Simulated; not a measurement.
# Mo: computed property card

Mo:
```cif
data_Mo
_chemical_formula_sum 'Mo1'
_space_group_name_H-M_alt 'P 1'
_space_group_IT_number 1
_cell_length_a 2.73703
_cell_length_b 2.73703
_cell_length_c 2.73703
_cell_angle_alpha 109.471
_cell_angle_beta 109.471
_cell_angle_gamma 109.471
loop_
_space_group_symop_operation_xyz
  'x, y, z'
loop_
_atom_site_label
_atom_site_type_symbol
_atom_site_fract_x
_atom_site_fract_y
_atom_site_fract_z
_atom_site_occupancy
Mo1 Mo 0.00000 0.00000 0.00000 1
```

Space group Im-3m (No. 229), bcc (W type); conventional cell a = 3.160 Å, b = 3.160 Å, c = 3.160 Å, α = 90.00°, β = 90.00°, γ = 90.00°.

Method: DFT-PBE with PAW potentials. The cell and atoms are relaxed at this level. Other levels are named where they apply.

### Cell and energy

```json
{
 "volume_per_atom": "15.78 Å³",
 "density": "10.09 g/cm³"
}
```

### Electronic structure

```json
{
 "electronic_character": "metallic (no gap)",
 "Density of states at the Fermi level": "0.61 states/eV per atom (mean over ±0.08 eV)"
}
```

### Mechanics

```json
{
  "Bulk modulus (Birch–Murnaghan fit)": "260 GPa",
  "Pressure derivative B′": "4.3",
  "Elastic constants (relaxed ions, GPa)": "C11 = 462, C12 = 159, C44 = 101",
  "mechanical_stability": "stable (all eigenvalues of C positive)",
  "hill_bulk_and_shear_moduli": "260 and 119 GPa",
  "Young's modulus": "309 GPa",
  "Poisson's ratio": "0.30",
  "debye_temperature_from_the_elastic_constants": "454 K"
}
```

Measured values beside these (the calculation is for a static lattice, so differences also hold thermal and zero-point effects unless the basis says static lattice):

```tsv
quantity	measured	PBE	basis and source
a (Å)	3.141	3.160	static lattice; 0 K; static lattice: zero-point anharmonic expansion removed; as given in Daniel Mejia-Rodriguez, S. B. Trickey, Physical review. B. (2018), arXiv:1807.09216
B₀ (GPa)	265	260	static lattice; 0 K; zero-point energy and finite temperature contributions removed; as given in Vázquez-Parga, Fernández-Martínez, Viñes, J. Chem. Theory Comput. (2023), doi:10.1021/acs.jctc.3c00612
C11 (GPa)	478	462	0 K or low temperature; 0 K; as given in X. Gong, A. Dal Corso, The Journal of Chemical Physics (2024), arXiv:2406.16634
C12 (GPa)	160	159	0 K or low temperature; 0 K; as given in X. Gong, A. Dal Corso, The Journal of Chemical Physics (2024), arXiv:2406.16634
C44 (GPa)	112	101	0 K or low temperature; 0 K; as given in X. Gong, A. Dal Corso, The Journal of Chemical Physics (2024), arXiv:2406.16634
```

The PBE relaxation kept the symmetry of its start. The run is not spin-polarised. As this level gives no gap, shear constants depend on the k-mesh and smearing (Fermi–Dirac, 0.1 eV here). Scalar-relativistic: spin–orbit coupling is off unless named, which matters more the heavier the elements.

Potentials: the later of the program's two PAW sets.
